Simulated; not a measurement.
# B₂H (quartet): one geometry, many settings

Aim: run B₂H (quartet) at one geometry under a spread of methods and options, and see what each costs and gives.

Method: the settings change from run to run; program: unnamed code, Gaussian basis.

17 further runs of the same task are left out: 1 for a mislabelled method, 5 that didn't finish, 11 set aside as unsound or not needed.

### Step 1. The system

The geometry is a PBE0/def2-TZVP stationary point (not a proven minimum) of the parent state, kept for this charge and spin.

3 atoms, charge 0, spin multiplicity 4.

Atoms are counted from 1 here; the program's logs count them from 0.

Bond lengths: B1–B2 1.523 Å, B1–H3 1.177 Å. Angles: B2–B1–H3 180.0°.

### Step 2. MRCISD+Q(relaxed)(5,4)/STO-3G

File in.yaml:

```yaml
crystal:
  periodic: [false, false, false]
  atoms:
    - {symbol: B, position_ang: [0.000000, 0.000000, 0.115089]}
    - {symbol: B, position_ang: [0.000000, 0.000000, -1.407623]}
    - {symbol: H, position_ang: [0.000000, 0.000000, 1.292533]}
basis:
  gaussian: {orbitals: STO-3G, fitting: {mean_field: def2-universal-jkfit}, point_charges: [{charge: -0.50, position_ang: [2.821, -0.782, -0.802]}]}
magnetization: {spin_polarized: false, initial_magnetization: 3}
correlation: {method: fic_mrcisd_q_relaxed, electrons: outside_noble_gas, active_space: {window: {electrons: 5, orbitals: 4}}}
scf: {lower_state_search: off}
```

Run with:

```
> dft run in.yaml --threads 1 --pin off --events-out ev --progress --plain --max-ram 2393MiB
```

What it wrote (excerpt; [...] marks lines left out):

```text
Functional definition: HF
  name "HF"
  cite "Fock, Z. Phys. 61, 126 (1930) doi:10.1007/BF01340294"
  parent pbe
[...]
168 factors; integrals over basis functions are off by at most 3.1e-3 eV
[...]
mean field -1336.27527937 eV, -49.1072107568 hartree, gradient 5.1e-7 eV, S^2 3.750000; 0 other end points of the search recorded, 0 dependent functions left out
reference -1336.27527937 eV, -49.1072107568 hartree; 7, 4 occupied and 4, 7 virtual orbitals, 168 factors
state -1336.27527937 eV, -49.1072107568 hartree
contracted CI cycle   1: correlation 0.00000000 eV, 0.0000000000 hartree, residual 8.83e0 eV
contracted CI cycle   2: correlation -1.93204085 eV, -0.0710011915 hartree, residual 1.73e0 eV
contracted CI cycle   3: correlation -2.03302091 eV, -0.0747121405 hartree, residual 6.76e-1 eV
contracted CI cycle   4: correlation -2.04580533 eV, -0.0751819593 hartree, residual 3.29e-1 eV
contracted CI cycle   5: correlation -2.04921247 eV, -0.0753071692 hartree, residual 1.30e-1 eV
contracted CI cycle   6: correlation -2.04971376 eV, -0.0753255913 hartree, residual 3.83e-2 eV
contracted CI cycle   7: correlation -2.04975379 eV, -0.0753270624 hartree, residual 1.16e-2 eV
contracted CI cycle   8: correlation -2.04975760 eV, -0.0753272025 hartree, residual 4.31e-3 eV
contracted CI cycle   9: correlation -2.04975814 eV, -0.0753272221 hartree, residual 1.23e-3 eV
state -1336.27527937 eV, -49.1072107568 hartree; corrected -1338.46312544 eV, -49.1876126169 hartree
WARN: 1 active orbitals are nearly empty or full. The corrections depend on them more than the energy does, and are more stable in an active space without them
Total energy: -1338.46312544 eV, -49.1876126169 hartree
Checks for a lower state left out: stability, starts, cluster_reference, orbital_swaps, neighbouring_geometries, increment
```

Run time: 0.18 s. Hardware: 1 thread of Arm Neoverse V2, shared host.

From the report: 4 determinants; active occupations 2.00, 1.00, 1.00, 1.00. The report marks this result as in doubt.

### Step 3. NEVPT2(5,7)/6-31G

File in.yaml:

```yaml
crystal:
  periodic: [false, false, false]
  atoms:
    - {symbol: B, position_ang: [0.000000, 0.000000, 0.115089]}
    - {symbol: B, position_ang: [0.000000, 0.000000, -1.407623]}
    - {symbol: H, position_ang: [0.000000, 0.000000, 1.292533]}
basis:
  gaussian: {orbitals: 6-31G}
magnetization: {spin_polarized: false, initial_magnetization: 3}
correlation: {method: sc_nevpt2, electrons: outside_noble_gas, active_space: {window: {electrons: 5, orbitals: 7}}}
accuracy: high
scf: {lower_state_search: light}
```

Launched as before.

What it wrote (excerpt; [...] marks lines left out):

```text
Functional definition: HF
  name "HF"
  cite "Fock, Z. Phys. 61, 126 (1930) doi:10.1007/BF01340294"
  parent pbe
[...]
454 factors; integrals over basis functions are off by at most 3.2e-9 eV
[...]
mean field -1354.51585852 eV, -49.7775396766 hartree, gradient 1.4e-8 eV, S^2 3.750000; 0 other end points of the search recorded, 0 dependent functions left out
reference -1354.51585852 eV, -49.7775396766 hartree; 7, 4 occupied and 13, 16 virtual orbitals, 454 factors
state -1355.63549209 eV, -49.8186854516 hartree
state -1355.63549209 eV, -49.8186854516 hartree; corrected -1356.51289644 eV, -49.8509294667 hartree
state -1355.33186010 eV, -49.8075271818 hartree
state -1355.33186010 eV, -49.8075271818 hartree; corrected -1356.46144730 eV, -49.8490387458 hartree
state -1355.63549209 eV, -49.8186854516 hartree; corrected -1356.51289644 eV, -49.8509294667 hartree
Total energy: -1356.51289644 eV, -49.8509294667 hartree
```

It took 0.51 s on 1 thread of Arm Neoverse V2, shared host.

From the report: 68 determinants; active occupations 1.97, 1.00, 0.98, 0.98, 0.03, 0.03, 0.02.

### Step 4. CCSD on ROHF/6-31G

in.yaml: that of step 3 with these lines changed.

```diff
@@ -9,4 +9,2 @@
 magnetization: {spin_polarized: false, initial_magnetization: 3}
-correlation: {method: sc_nevpt2, electrons: outside_noble_gas, active_space: {window: {electrons: 5, orbitals: 7}}}
-accuracy: high
-scf: {lower_state_search: light}
+correlation: {method: ccsd, electrons: outside_noble_gas}
```

Same command.

What it wrote (excerpt; [...] marks lines left out):

```text
Functional definition: HF
  name "HF"
  cite "Fock, Z. Phys. 61, 126 (1930) doi:10.1007/BF01340294"
  parent pbe
[...]
284 factors; integrals over basis functions are off by at most 2.3e-4 eV
[...]
mean field -1354.51582355 eV, -49.7775383916 hartree, gradient 1.7e-6 eV, S^2 3.750000; 0 other end points of the search recorded, 0 dependent functions left out
2 core orbitals not correlated: weight in the atoms' cores, before any rotation towards them, 1.000 or more for the frozen orbitals, at most 0.000 for the correlated occupied ones
reference -1354.51582355 eV, -49.7775383916 hartree; 5, 2 occupied and 13, 16 virtual orbitals, 284 factors
second order -1.74295426 eV of doubles, -0.02099185 eV of singles
cycle   1  -2.12893051 eV  change   -3.6e-1 eV  update   5.4e-2
[...]
cycle  10  -2.32370808 eV  change   -2.6e-6 eV  update   2.9e-6
Total energy: -1356.83953163 eV, -49.8629330886 hartree
```

Run time: 0.21 s. Hardware: 1 thread of Arm Neoverse V2, shared host.

From the report: correlation -2.3237 eV; T1 0.021; largest double amplitude 0.10.

### Step 5. MP2 on UHF/def2-SVPD

File in.yaml:

```yaml
crystal:
  periodic: [false, false, false]
  atoms:
    - {symbol: B, position_ang: [0.000000, 0.000000, 0.115089]}
    - {symbol: B, position_ang: [0.000000, 0.000000, -1.407623]}
    - {symbol: H, position_ang: [0.000000, 0.000000, 1.292533]}
basis:
  gaussian: {orbitals: def2-SVPD}
magnetization: {spin_polarized: true, initial_magnetization: 3}
correlation: {method: mp2, electrons: outside_noble_gas}
accuracy: high
```

Launched as before.

What it wrote:

```text
Functional definition: HF
  name "HF"
  cite "Fock, Z. Phys. 61, 126 (1930) doi:10.1007/BF01340294"
  parent pbe
  exchange = exact_x
  correlation = 0
885 factors; integrals over basis functions are off by at most 3.3e-9 eV
mean field evaluation 1: about -1352.4372 eV, gradient 9.0e0 eV
mean field evaluation 2: about -1352.4442 eV, gradient 9.0e0 eV
mean field evaluation 4: about -1353.7711 eV, gradient 1.6e0 eV
mean field evaluation 8: about -1353.8531 eV, gradient 1.1e-1 eV
mean field -1353.85339896 eV, -49.7531947370 hartree, gradient 3.1e-8 eV, S^2 3.754809; 0 other end points of the search recorded, 0 dependent functions left out
2 core orbitals not correlated: weight in the atoms' cores, before any rotation towards them, 1.000 or more for the frozen orbitals, at most 0.000 for the correlated occupied ones
reference -1353.85339896 eV, -49.7531947370 hartree; 5, 2 occupied and 41, 44 virtual orbitals, 885 factors
second order -2.86249874 eV of doubles, -0.00000000 eV of singles
Total energy: -1356.71589769 eV, -49.8583896252 hartree
```

Run time: 0.42 s. Hardware: 1 thread of Arm Neoverse V2, shared host.

From the report: ⟨S²⟩ of the determinant 3.755 (pure quartet: 3.75).

### Step 6. NEVPT4(SD)(5,5)/6-31G

File in.yaml:

```yaml
crystal:
  periodic: [false, false, false]
  atoms:
    - {symbol: B, position_ang: [0.000000, 0.000000, 0.115089]}
    - {symbol: B, position_ang: [0.000000, 0.000000, -1.407623]}
    - {symbol: H, position_ang: [0.000000, 0.000000, 1.292533]}
basis:
  gaussian: {orbitals: 6-31G}
magnetization: {spin_polarized: false, initial_magnetization: 3}
correlation: {method: fic_nevpt4_sd, electrons: outside_noble_gas, active_space: {window: {electrons: 5, orbitals: 5}}}
accuracy: high
scf: {lower_state_search: full}
```

Launched as before.

What it wrote (excerpt; [...] marks lines left out):

```text
Functional definition: HF
  name "HF"
  cite "Fock, Z. Phys. 61, 126 (1930) doi:10.1007/BF01340294"
  parent pbe
[...]
454 factors; integrals over basis functions are off by at most 3.2e-9 eV
[...]
mean field -1354.51585852 eV, -49.7775396766 hartree, gradient 1.4e-8 eV, S^2 3.750000; 5 other end points of the search recorded, 0 dependent functions left out
reference -1354.51585852 eV, -49.7775396766 hartree; 7, 4 occupied and 13, 16 virtual orbitals, 454 factors
state -1354.91861248 eV, -49.7923406117 hartree
state -1354.91861248 eV, -49.7923406117 hartree; corrected -1356.77041692 eV, -49.8603931699 hartree
state -1354.73056063 eV, -49.7854298336 hartree
state -1354.73056063 eV, -49.7854298336 hartree; corrected -1356.76196310 eV, -49.8600824976 hartree
state -1354.91861248 eV, -49.7923406117 hartree; corrected -1356.77041692 eV, -49.8603931699 hartree
Total energy: -1356.77041692 eV, -49.8603931699 hartree
```

It took 0.96 s on 1 thread of Arm Neoverse V2, shared host.

From the report: 11 determinants; active occupations 1.98, 1.00, 1.00, 1.00, 0.02.

### Step 7. NEVPT2(5,5)/6-31G

File in.yaml:

```yaml
crystal:
  periodic: [false, false, false]
  atoms:
    - {symbol: B, position_ang: [0.000000, 0.000000, 0.115089]}
    - {symbol: B, position_ang: [0.000000, 0.000000, -1.407623]}
    - {symbol: H, position_ang: [0.000000, 0.000000, 1.292533]}
basis:
  gaussian: {orbitals: 6-31G}
magnetization: {spin_polarized: false, initial_magnetization: 3}
correlation: {method: sc_nevpt2, electrons: outside_noble_gas, active_space: {window: {electrons: 5, orbitals: 5}, states: [{multiplicity: 4, weights: [0.5, 0.5]}, {multiplicity: 6, weights: [1]}]}}
```

Launched as before.

What it wrote (excerpt; [...] marks lines left out):

```text
Functional definition: HF
  name "HF"
  cite "Fock, Z. Phys. 61, 126 (1930) doi:10.1007/BF01340294"
  parent pbe
[...]
437 factors; integrals over basis functions are off by at most 1.5e-7 eV
[...]
mean field -1354.51585850 eV, -49.7775396760 hartree, gradient 1.7e-6 eV, S^2 3.750000; 0 other end points of the search recorded, 0 dependent functions left out
reference -1354.51585850 eV, -49.7775396760 hartree; 7, 4 occupied and 13, 16 virtual orbitals, 437 factors
state -1354.50699651 eV, -49.7772140041 hartree
state -1350.49466793 eV, -49.6297636484 hartree
state -1354.50699651 eV, -49.7772140041 hartree; corrected -1356.33396814 eV, -49.8443539731 hartree
state -1350.49466793 eV, -49.6297636484 hartree; corrected -1351.73640132 eV, -49.6753965086 hartree
state -1346.45731076 eV, -49.4813935088 hartree
state -1346.45731076 eV, -49.4813935088 hartree; corrected -1347.52968385 eV, -49.5208024932 hartree
Total energy: -1350.78243429 eV, -49.6403388670 hartree
```

It took 0.24 s on 1 thread of Arm Neoverse V2, shared host.

From the report: 8 determinants; active occupations (of the averaged states) 1.49, 1.00, 1.00, 0.75, 0.75.

### Step 8. MRCISD+Q(relaxed)(3,6)/6-31G

File in.yaml:

```yaml
crystal:
  periodic: [false, false, false]
  atoms:
    - {symbol: B, position_ang: [0.000000, 0.000000, 0.115089]}
    - {symbol: B, position_ang: [0.000000, 0.000000, -1.407623]}
    - {symbol: H, position_ang: [0.000000, 0.000000, 1.292533]}
basis:
  gaussian: {orbitals: 6-31G, fitting: {mean_field: def2-universal-jkfit}}
magnetization: {spin_polarized: false, initial_magnetization: 3}
hamiltonian: {pseudopotentials: {relativity: scalar}}
correlation: {method: fic_mrcisd_q_relaxed, electrons: all, active_space: {window: {electrons: 3, orbitals: 6}}}
```

The command is unchanged.

What it wrote (excerpt; [...] marks lines left out):

```text
Functional definition: HF
  name "HF"
  cite "Fock, Z. Phys. 61, 126 (1930) doi:10.1007/BF01340294"
  parent pbe
[...]
168 factors; integrals over basis functions are off by at most 3.4e-2 eV
[...]
mean field -1354.86739485 eV, -49.7904583985 hartree, gradient 1.2e-6 eV, S^2 3.750000; 0 other end points of the search recorded, 0 dependent functions left out
reference -1354.86739485 eV, -49.7904583985 hartree; 7, 4 occupied and 13, 16 virtual orbitals, 168 factors
state -1355.29575777 eV, -49.8062004456 hartree
contracted CI cycle   1: correlation 0.00000000 eV, 0.0000000000 hartree, residual 1.03e1 eV
contracted CI cycle   2: correlation -1.82675688 eV, -0.0671320769 hartree, residual 2.18e0 eV
contracted CI cycle   3: correlation -1.91738268 eV, -0.0704625138 hartree, residual 8.32e-1 eV
contracted CI cycle   4: correlation -1.93470780 eV, -0.0710992003 hartree, residual 3.43e-1 eV
contracted CI cycle   5: correlation -1.93700194 eV, -0.0711835083 hartree, residual 1.17e-1 eV
contracted CI cycle   6: correlation -1.93731975 eV, -0.0711951877 hartree, residual 5.06e-2 eV
contracted CI cycle   7: correlation -1.93737354 eV, -0.0711971645 hartree, residual 1.79e-2 eV
contracted CI cycle   8: correlation -1.93738022 eV, -0.0711974099 hartree, residual 6.62e-3 eV
contracted CI cycle   9: correlation -1.93738110 eV, -0.0711974422 hartree, residual 2.10e-3 eV
contracted CI cycle  10: correlation -1.93738117 eV, -0.0711974450 hartree, residual 5.31e-4 eV
state -1355.29575777 eV, -49.8062004456 hartree; corrected -1357.33606929 eV, -49.8811805109 hartree
Total energy: -1357.33606929 eV, -49.8811805109 hartree
Relativity: scalar
```

Run time: 0.72 s. Hardware: 1 thread of Arm Neoverse V2, shared host.

From the report: 8 determinants; active occupations 1.00, 0.98, 0.98, 0.02, 0.02, 0.00.

### Step 9. CCSD on UHF/aug-cc-pVDZ

File in.yaml:

```yaml
crystal:
  periodic: [false, false, false]
  atoms:
    - {symbol: B, position_ang: [0.000000, 0.000000, 0.115089]}
    - {symbol: B, position_ang: [0.000000, 0.000000, -1.407623]}
    - {symbol: H, position_ang: [0.000000, 0.000000, 1.292533]}
basis:
  gaussian: {orbitals: aug-cc-pVDZ, fitting: {mean_field: def2-universal-jkfit}}
magnetization: {spin_polarized: true, initial_magnetization: 3}
correlation: {method: ccsd, electrons: outside_noble_gas}
scf: {lower_state_search: off}
```

Same command.

What it wrote (excerpt; [...] marks lines left out):

```text
Functional definition: HF
  name "HF"
  cite "Fock, Z. Phys. 61, 126 (1930) doi:10.1007/BF01340294"
  parent pbe
[...]
168 factors; integrals over basis functions are off by at most 2.3e-1 eV
[...]
mean field -1355.08979578 eV, -49.7986314822 hartree, gradient 1.3e-6 eV, S^2 3.754829; 0 other end points of the search recorded, 0 dependent functions left out
2 core orbitals not correlated: weight in the atoms' cores, before any rotation towards them, 1.000 or more for the frozen orbitals, at most 0.000 for the correlated occupied ones
reference -1355.08979578 eV, -49.7986314822 hartree; 5, 2 occupied and 48, 51 virtual orbitals, 168 factors
second order -2.80928772 eV of doubles, -0.00000000 eV of singles
cycle   1  -3.29997983 eV  change   -4.9e-1 eV  update   5.7e-2
[...]
cycle  10  -3.50712144 eV  change   -3.0e-6 eV  update   4.0e-6
Total energy: -1358.59691722 eV, -49.9275158179 hartree
Checks for a lower state left out: stability, starts, cluster_reference, orbital_swaps, neighbouring_geometries, increment
```

Wall time 0.45 s (1 thread of Arm Neoverse V2, shared host).

From the report: ⟨S²⟩ of the determinant 3.755 (pure quartet: 3.75); correlation -3.5071 eV; T1 0.021; largest double amplitude 0.06.

### Step 10. NEVPT2(5,7)/cc-pVDZ

File in.yaml:

```yaml
crystal:
  periodic: [false, false, false]
  atoms:
    - {symbol: B, position_ang: [0.000000, 0.000000, 0.115089]}
    - {symbol: B, position_ang: [0.000000, 0.000000, -1.407623]}
    - {symbol: H, position_ang: [0.000000, 0.000000, 1.292533]}
basis:
  gaussian: {orbitals: cc-pVDZ}
magnetization: {spin_polarized: false, initial_magnetization: 3}
correlation: {method: sc_nevpt2, electrons: outside_noble_gas, active_space: {window: {electrons: 5, orbitals: 7}, states: [{multiplicity: 4, weights: [0.5, 1, 1]}]}}
accuracy: high
output: {forces: true}
```

Launched as before.

What it wrote (excerpt; [...] marks lines left out):

```text
Functional definition: HF
  name "HF"
  cite "Fock, Z. Phys. 61, 126 (1930) doi:10.1007/BF01340294"
  parent pbe
[...]
630 factors; integrals over basis functions are off by at most 2.8e-9 eV
[...]
mean field -1355.02722742 eV, -49.7963321374 hartree, gradient 2.1e-8 eV, S^2 3.750000; 0 other end points of the search recorded, 0 dependent functions left out
reference -1355.02722742 eV, -49.7963321374 hartree; 7, 4 occupied and 26, 29 virtual orbitals, 630 factors
state -1355.87187797 eV, -49.8273724725 hartree
state -1351.46713081 eV, -49.6655009999 hartree
state -1351.46713081 eV, -49.6655009999 hartree
state -1355.87187797 eV, -49.8273724725 hartree; corrected -1357.97518351 eV, -49.9046675253 hartree
state -1351.46713081 eV, -49.6655009999 hartree; corrected -1353.51203395 eV, -49.7406498042 hartree
state -1351.46713081 eV, -49.6655009999 hartree; corrected -1353.51203395 eV, -49.7406498042 hartree
[...]
Total energy: -1354.40466386 eV, -49.7734533484 hartree
Atom 0 at     0.000000     0.000000     0.115089 Å, force     0.000000     0.000000     6.398088 eV/Å
Atom 1 at     0.000000     0.000000    -1.407623 Å, force    -0.000000    -0.000000    -6.476121 eV/Å
Atom 2 at     0.000000     0.000000     1.292533 Å, force    -0.000000    -0.000000     0.078033 eV/Å
Dipole moment:    -0.000000    -0.000000     0.065660 e Å
```

Wall time 1.6 s (1 thread of Arm Neoverse V2, shared host).

From the report: 68 determinants; active occupations (of the averaged states) 1.97, 1.00, 0.60, 0.60, 0.41, 0.41, 0.01.

### Step 11. All runs side by side

Where basis and cores are those of an earlier FCI/6-31G run (-1356.9163 eV), and the state is the same kind, the miss against it is given. † marks a result that the program doubts.

| level | correlated | functions | energy (eV) | from FCI (meV) | time |
| --- | --- | --- | --- | --- | --- |
| MRCISD+Q(relaxed)(5,4)/STO-3G (beside a point charge) † | outside noble gas | 11 | -1338.4631 |  | 0.18 s |
| NEVPT2(5,7)/6-31G | outside noble gas | 20 | -1356.5129 | 403.4 | 0.51 s |
| CCSD on ROHF/6-31G | outside noble gas | 20 | -1356.8395 | 76.7 | 0.21 s |
| MP2 on UHF/def2-SVPD | outside noble gas | 48 | -1356.7159 |  | 0.42 s |
| NEVPT4(SD)(5,5)/6-31G | outside noble gas | 20 | -1356.7704 | 145.9 | 0.96 s |
| NEVPT2(5,5)/6-31G (mean of several states) | outside noble gas | 20 | -1350.7824 |  | 0.24 s |
| MRCISD+Q(relaxed)(3,6)/6-31G (relativity set) | all | 20 | -1357.3361 |  | 0.72 s |
| CCSD on UHF/aug-cc-pVDZ | outside noble gas | 55 | -1358.5969 |  | 0.45 s |
| NEVPT2(5,7)/cc-pVDZ (mean of several states) | outside noble gas | 33 | -1354.4047 |  | 1.6 s |

### Step 12. What came out

| quantity | value |
| --- | --- |
| runs | 9 |
| quickest | MRCISD+Q(relaxed)(5,4)/STO-3G (beside a point charge) †, 0.18 s |
| slowest | NEVPT2(5,7)/cc-pVDZ (mean of several states), 1.6 s |

What this shows: Total energies in different bases, with other cores or another treatment of relativity can't be set against each other. NEVPT2(5,7)/cc-pVDZ (mean of several states) took 9 times as long as MRCISD+Q(relaxed)(5,4)/STO-3G (beside a point charge) †; the jobs differ in more than the method. Among the correlated runs with a miss given, it spans +77 to +403 meV.
